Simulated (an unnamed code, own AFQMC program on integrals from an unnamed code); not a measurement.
# C2 (singlet): AFQMC on the coupled-cluster ladder, cc-pVTZ, part 2 of 2

unnamed code, Gaussian basis, and an in-house AFQMC program on its integrals; all values are calculated; cc-pVTZ, frozen cores. Earlier steps stand in the parts before.

### Step 9. B3LYP (unrestricted)

Input file in.yaml:

```yaml
crystal:
  periodic: [false, false, false]
  atoms:
    - {symbol: C, position_ang: [0.000000, 0.000000, 0.000000]}
    - {symbol: C, position_ang: [0.000000, 0.000000, 1.301443]}
basis:
  gaussian: {orbitals: cc-pVTZ}
magnetization: {spin_polarized: true, initial_magnetization: 0}
hamiltonian: {xc: {name: B3LYP}}
```

The run is started by

```bash
$ dft run in.yaml --threads 1 --pin off --events-out ev --progress --plain --max-ram 5632MiB --backend cpu
```

Standard output:

```text
Functional definition: B3LYP
  name "B3LYP"
  cite "Stephens, Devlin, Chabalowski & Frisch, J. Phys. Chem. 98, 11623 (1994) doi:10.1021/j100096a001"
  cite "Becke, Phys. Rev. A 38, 3098 (1988) doi:10.1103/PhysRevA.38.3098"
  cite "Lee, Yang & Parr, Phys. Rev. B 37, 785 (1988) doi:10.1103/PhysRevB.37.785"
  cite "Vosko, Wilk & Nusair, Can. J. Phys. 58, 1200 (1980) doi:10.1139/p80-159"
  parameter a0 = 0.2
  parameter ax = 0.72
  parameter ac = 0.81
  exchange = (1 - a0 - ax)*slater_x + ax*b88_x + a0*exact_x
  correlation = (1 - ac)*vwn_rpa_c + ac*lyp_c
328 factors; their error is unknown
mean field evaluation 1: about -2064.1268 eV, gradient 1.6e1 eV
mean field evaluation 2: about -2064.4467 eV, gradient 1.4e1 eV
mean field evaluation 4: about -2065.4512 eV, gradient 6.7e-2 eV
mean field evaluation 8: about -2065.4504 eV, gradient 1.3e-3 eV
mean field evaluation 16: about -2065.6311 eV, gradient 1.2e0 eV
mean field evaluation 32: about -2066.3990 eV, gradient 5.7e-6 eV
mean field evaluation 64: about -2064.1268 eV, gradient 1.6e1 eV
mean field evaluation 96: about -2066.0196 eV, gradient 3.1e0 eV
mean field -2066.39904453 eV, -75.9387642309 hartree, gradient 3.7e-6 eV, S^2 1.035550; 11 other end points of the search recorded, 0 dependent functions left out
reference -2066.39923158 eV, -75.9387711050 hartree; 6, 6 occupied and 54, 54 virtual orbitals, 328 factors
Total energy: -2066.39923158 eV, -75.9387711050 hartree
```

It took 2.7 s on 1 thread of AMD EPYC 7R13 (Zen 3), shared host; peak memory 1.6 GiB.

From the report: ⟨S²⟩ of the determinant 1.036 (pure singlet: 0.00). The determinant is far from a pure spin state, so its energy mixes those of several spin states (harmless only where they are near-degenerate, as at dissociation).

### Step 10. wB97M-V (unrestricted)

in.yaml, as its differences from that of step 9:

```diff
@@ -8,2 +8,3 @@
 magnetization: {spin_polarized: true, initial_magnetization: 0}
-hamiltonian: {xc: {name: B3LYP}}
+hamiltonian: {xc: {name: wB97M-V}}
+output: {orbitals: {seedname: orbitals}}
```

The command is unchanged.

Standard output:

```text
Functional definition: wB97M-V
  name "wB97M-V"
  cite "Mardirossian & Head-Gordon, J. Chem. Phys. 144, 214110 (2016) doi:10.1063/1.4952647"
  cite "Becke, J. Chem. Phys. 107, 8554 (1997) doi:10.1063/1.475007"
  cite "Vydrov & Van Voorhis, J. Chem. Phys. 133, 244103 (2010) doi:10.1063/1.3521275"
  # Of w^i u^j: cxij and so on, Table III.
  parameter omega = 0.3/bohr
  parameter cx = 0.15
  parameter cx01 = 1.007
  parameter cx10 = 0.259
  parameter css00 = 0.443
  parameter css04 = -1.437
  parameter css10 = -4.535
  parameter css20 = -3.390
  parameter css43 = 4.278
  parameter cos00 = 1.000
  parameter cos10 = 1.358
  parameter cos20 = 2.924
  parameter cos21 = -8.812
  parameter cos60 = -1.390
  parameter cos61 = 9.142
  parameter b = 6.0
  parameter c = 0.01
  gx(w, u) = 1 - cx + cx01*u + cx10*w
  gss(w, u) = css00 + css04*u^4 + css10*w + css20*w^2 + css43*w^4*u^3
  gos(w, u) = cos00 + cos10*w + (cos20 + cos21*u)*w^2 + (cos60 + cos61*u)*w^6
  exchange = spin_sum(e_x_unif_sr(omega)*gx(b97_w, b97_u_x)) + cx*exact_x_sr(omega) + exact_x_lr(omega)
  correlation = spin_sum(e_c_pw_mod_same_spin*gss(b97_w, b97_u_same))
      + integral(e_c_pw_mod_opposite_spin*gos(b97_w_opposite, b97_u_opposite)) + vv10(b, c)
328 factors; their error is unknown
78 factors; integrals over basis functions are off by at most 2.6e-5 eV
mean field evaluation 1: about -2064.2815 eV, gradient 8.2e0 eV
mean field evaluation 2: about -2064.5283 eV, gradient 3.0e0 eV
mean field evaluation 4: about -2064.5746 eV, gradient 7.0e-2 eV
mean field evaluation 8: about -2064.5718 eV, gradient 1.8e-3 eV
mean field evaluation 16: about -2064.6932 eV, gradient 8.8e-1 eV
mean field evaluation 32: about -2065.3813 eV, gradient 7.2e-6 eV
mean field evaluation 64: about -2064.9535 eV, gradient 2.2e-4 eV
mean field -2065.38126396 eV, -75.9013614847 hartree, gradient 4.0e-6 eV, S^2 1.034371; 8 other end points of the search recorded, 0 dependent functions left out
reference -2065.38128922 eV, -75.9013624130 hartree; 6, 6 occupied and 54, 54 virtual orbitals, 328 factors
Total energy: -2065.38128922 eV, -75.9013624130 hartree
```

It took 8.5 s on 1 thread of AMD EPYC 7R13 (Zen 3), shared host; peak memory 1.6 GiB.

From the report: ⟨S²⟩ of the determinant 1.034 (pure singlet: 0.00). The determinant is far from a pure spin state, so its energy mixes those of several spin states (harmless only where they are near-degenerate, as at dissociation).

### Step 11. B2PLYP (unrestricted)

in.yaml, as its differences from that of step 10:

```diff
@@ -8,3 +8,3 @@
 magnetization: {spin_polarized: true, initial_magnetization: 0}
-hamiltonian: {xc: {name: wB97M-V}}
-output: {orbitals: {seedname: orbitals}}
+hamiltonian: {xc: {name: B2PLYP}}
+correlation: {electrons: outside_noble_gas}
```

Launched as before.

Standard output:

```text
Functional definition: B2PLYP
  name "B2PLYP"
  cite "Grimme, J. Chem. Phys. 124, 034108 (2006) doi:10.1063/1.2148954"
  cite "Becke, Phys. Rev. A 38, 3098 (1988) doi:10.1103/PhysRevA.38.3098"
  cite "Lee, Yang & Parr, Phys. Rev. B 37, 785 (1988) doi:10.1103/PhysRevB.37.785"
  parameter a = 0.53
  parameter c = 0.27
  exchange = (1 - a)*b88_x + a*exact_x
  correlation = (1 - c)*lyp_c + c*(mp2_os + mp2_ss)
359 factors; integrals over basis functions are off by at most 8.0e-4 eV
mean field evaluation 1: about -2060.2061 eV, gradient 9.8e0 eV
mean field evaluation 2: about -2060.2102 eV, gradient 9.8e0 eV
mean field evaluation 4: about -2060.6384 eV, gradient 3.8e-1 eV
mean field evaluation 8: about -2060.6392 eV, gradient 1.2e-3 eV
mean field evaluation 16: about -2060.9140 eV, gradient 1.8e0 eV
mean field evaluation 32: about -2061.9829 eV, gradient 2.4e0 eV
mean field evaluation 64: about -2061.8154 eV, gradient 6.4e-6 eV
mean field -2062.37784566 eV, -75.7909878982 hartree, gradient 5.7e-6 eV, S^2 1.128103; 10 other end points of the search recorded, 0 dependent functions left out
2 core orbitals not correlated: weight in the atoms' cores, before any rotation towards them, 1.000 or more for the frozen orbitals, at most 0.000 for the correlated occupied ones
reference -2062.37796376 eV, -75.7909922383 hartree; 4, 4 occupied and 54, 54 virtual orbitals, 359 factors
second order -7.70017671 eV of doubles, -0.00000000 eV of singles
Total energy: -2064.45701147 eV, -75.8673958324 hartree
```

Wall time 2.4 s (1 thread of AMD EPYC 7R13 (Zen 3), shared host); peak memory 1.6 GiB.

From the report: ⟨S²⟩ of the determinant 1.128 (pure singlet: 0.00). The determinant is far from a pure spin state, so its energy mixes those of several spin states (harmless only where they are near-degenerate, as at dissociation).

### Step 12. Phaseless AFQMC, CISD trial on RHF

It reads the integrals that the CCSD(T) run on this determinant wrote.

The run is started by

```bash
$ afqmc ham --method phaseless --trial cisd --walkers 4000 --populations 20 --least-time 60 --time-step 0.005 --steps-per-block 50 --equilibration-blocks 28 --max-blocks 4000 --target-error 0.00017 --factor-cut 1e-05 --seed 9603 --release-times 0.24,0.51,0.99,1.62,2.4 --release-step 0.03 --release-every 3 --taylor-order 6
```

Standard output:

```text
orbitals 58  electrons 4 4  factors 359 of 359
reference energy -75.39669450 Eh
CCSD correlation -0.34907139 Eh in 13 cycles, weight of the determinant in the CISD state 0.7682
energy of the start -75.745768 Eh
 block  time / (1/Eh)  mean weight  energy / Eh
     1     0.250  0.9998  -75.742688
     2     0.500  1.0000  -75.749086
     3     0.750  0.9999  -75.754410
     4     1.000  0.9999  -75.760070
     5     1.250  0.9996  -75.764803
     6     1.500  1.0001  -75.768145
     7     1.750  1.0000  -75.767172
     8     2.000  1.0000  -75.770728
     9     2.250  1.0001  -75.773560
    10     2.500  1.0002  -75.775239
    13     3.250  0.9999  -75.775290
    25     6.250  1.0004  -75.775941
    37     9.250  1.0004  -75.773256
    49    12.250  1.0002  -75.770600
    61    15.250  0.9999  -75.773534
    73    18.250  1.0000  -75.769391
    85    21.250  0.9997  -75.771207
    97    24.250  0.9998  -75.775896
   109    27.250  1.0001  -75.772434
   121    30.250  0.9999  -75.772129
   133    33.250  0.9997  -75.777625
   145    36.250  0.9999  -75.772337
   157    39.250  1.0005  -75.770648
   169    42.250  0.9997  -75.767207
   181    45.250  1.0002  -75.773940
   193    48.250  0.9998  -75.771666
   205    51.250  1.0000  -75.772122
   217    54.250  1.0003  -75.775546
   229    57.250  1.0003  -75.772504
   241    60.250  1.0002  -75.774276
   253    63.250  0.9996  -75.769947
   265    66.250  1.0000  -75.768641
   277    69.250  1.0001  -75.768473
   289    72.250  0.9999  -75.774268
   301    75.250  1.0003  -75.771200
   313    78.250  1.0000  -75.773204
   325    81.250  0.9996  -75.769428
   337    84.250  0.9997  -75.770009
   349    87.250  0.9997  -75.771623
   361    90.250  1.0001  -75.774504
   373    93.250  0.9996  -75.766301
   385    96.250  1.0000  -75.770543
   397    99.250  1.0002  -75.770820
   409   102.250  0.9999  -75.770595
   421   105.250  0.9998  -75.770593
   433   108.250  0.9999  -75.770432
   445   111.250  1.0007  -75.767384
   457   114.250  1.0000  -75.773933
   469   117.250  0.9997  -75.769135
   481   120.250  1.0003  -75.774004
error from the spread of 20 populations
released: time / (1/Eh)  energy / Eh  error  mean overlap
  0.24  -75.773623  0.000200  0.9979
  0.51  -75.774920  0.000157  0.9975
  0.99  -75.776785  0.000199  0.9965
  1.62  -75.778212  0.000138  0.9965
  2.40  -75.779820  0.000368  0.9959
energy -75.771316 +/- 0.000218 Eh
```

Energy -2061.8426 ± 0.0059 eV. Caveats: constraint bias not in the error; large difference.

### Step 13. UHF

in.yaml, as its differences from that of step 11:

```diff
@@ -8,3 +8,3 @@
 magnetization: {spin_polarized: true, initial_magnetization: 0}
-hamiltonian: {xc: {name: B2PLYP}}
-correlation: {electrons: outside_noble_gas}
+hamiltonian: {xc: hf}
+output: {orbitals: {seedname: orbitals}}
```

The run is started by

```bash
$ dft run in.yaml --threads 1 --pin off --events-out ev --progress --plain --max-ram 16896MiB --backend cuda --devices 0, --max-vram 18GiB
```

Standard output:

```text
Functional definition: HF
  name "HF"
  cite "Fock, Z. Phys. 61, 126 (1930) doi:10.1007/BF01340294"
  parent pbe
  exchange = exact_x
  correlation = 0
434 factors; their error is unknown
mean field evaluation 1: about -2051.4612 eV, gradient 5.5e0 eV
mean field evaluation 2: about -2051.6178 eV, gradient 1.1e0 eV
mean field evaluation 4: about -2051.6307 eV, gradient 4.5e-2 eV
mean field evaluation 8: about -2051.6485 eV, gradient 1.9e-5 eV
mean field evaluation 16: about -2054.8800 eV, gradient 1.9e0 eV
mean field evaluation 32: about -2051.4612 eV, gradient 5.5e0 eV
mean field evaluation 64: about -2045.2344 eV, gradient 1.6e1 eV
mean field evaluation 96: about -2054.3932 eV, gradient 5.8e-1 eV
mean field evaluation 128: about -2054.4479 eV, gradient 8.4e-2 eV
mean field -2054.92374125 eV, -75.5170546136 hartree, gradient 2.4e-5 eV, S^2 1.852555; 10 other end points of the search recorded, 0 dependent functions left out
reference -2054.92374125 eV, -75.5170546136 hartree; 6, 6 occupied and 54, 54 virtual orbitals, 434 factors
Total energy: -2054.92374125 eV, -75.5170546136 hartree
```

It took 1.7 s on 1 × NVIDIA H100 80GB HBM3 with 1 thread of AMD EPYC 7R13 (Zen 3), shared host; peak host memory 1.6 GiB.

From the report: ⟨S²⟩ of the determinant 1.853 (pure singlet: 0.00). The determinant is far from a pure spin state, so its energy mixes those of several spin states (harmless only where they are near-degenerate, as at dissociation).

### Step 14. AFQMC on the ladder

On the RHF determinant, counted from CCSDT(Q) (a yardstick, not exact):

```csv
level,energy (eV),from CCSDT(Q) (meV),statistical error (meV)
HF,-2051.6486,+10524.4,
MP2,-2061.3899,+783.1,
CCSD,-2061.1473,+1025.7,
CCSD(T),-2062.0780,+95.0,
CCSDT(Q),-2062.1730,0.0,
"Phaseless AFQMC, CISD trial, step 0.005, 4000 walkers",-2061.8426,+330.4,5.9
```

The functionals' totals stand on their own zeros and serve differences with other points: PBE -2063.698 eV; r2SCAN -2065.170 eV; PBE0 -2063.593 eV; B3LYP -2066.399 eV; wB97M-V -2065.381 eV; B2PLYP -2064.457 eV.

### Step 15. Outcome

This closing draws on all 2 parts.

```
                                        quantity             value
                    CCSD(T) on RHF from CCSDT(Q)         +95.0 meV
Phaseless AFQMC, CISD trial on RHF from CCSDT(Q)  +330.4 ± 5.9 meV
```

What this shows: On RHF the phaseless walk with the CISD trial lies +330.4 meV from CCSDT(Q), 56 times its error bar. Error bars are statistical and leave out the constraint, the time step and what remains of the start.
